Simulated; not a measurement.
Relaxed-ion elastic tensor of Ge (diamond, Fd-3m) in GPa (Voigt order), LDA in a plane-wave PAW code; density 5.43 g/cm³, 22.21 Å³ per atom.

```
 121  47.1  47.1   0.0   0.0   0.0
47.1   121  47.1   0.0   0.0   0.0
47.1  47.1   121   0.0   0.0   0.0
 0.0   0.0   0.0  61.6   0.0   0.0
 0.0   0.0   0.0   0.0  61.6   0.0
 0.0   0.0   0.0   0.0   0.0  61.6
```

Problem. Is the crystal mechanically stable?

Solution. Yes: the smallest eigenvalue of C is 61.6 GPa.

Problem. Work out the Voigt, Reuss and Hill averages.

Solution. K_V = 71.7, K_R = 71.7, K_H = 71.7; G_V = 51.8, G_R = 48.7, G_H = 50.2 GPa.

Problem. Give Young's modulus, Poisson's ratio, Pugh's ratio and the universal anisotropy index.

Solution. E = 9KG/(3K + G) = 122 GPa; ν = 0.22; K/G = 1.43 (brittle by the Pugh limit of 1.75); A_U = 5G_V/G_R + K_V/K_R − 6 = 0.32.

Problem. Estimate the sound speeds and the Debye temperature.

Solution. v_l = √((K + 4G/3)/ρ) = 5050 m/s, v_t = √(G/ρ) = 3040 m/s, mean 3360 m/s; Θ = (h/k)(3n/4πV)^(1/3) v_m = 356 K.

Problem. Give the Zener ratio and Young's modulus along [100], [110] and [111].

Solution. A = 2C44/(C11 − C12) = 1.66; 1/E = S11 − 2(S11 − S12 − S44/2)Γ with Γ = 0, 1/4, 1/3 gives 94.8, 127, 144 GPa.

Symmetry was held in the LDA relaxation. The volume moved by -26 % from the start of the relaxation. The measured gap is 0.79 eV (static lattice; measured zero-point renormalisation of 52 meV added back; as given in Anna Miglio, Véronique Brousseau-Couture, Emile Godbout et al., npj Computational Materials (2020), arXiv:2011.12765), which this level misses. As this level gives no gap, shear constants depend on the k-mesh and smearing (Fermi–Dirac, 0.1 eV here).

Potentials: the earlier of the program's two PAW sets. The files were generated under PBE; for other functionals the program regenerates the frozen cores, and for LDA and PBEsol the local potential too.
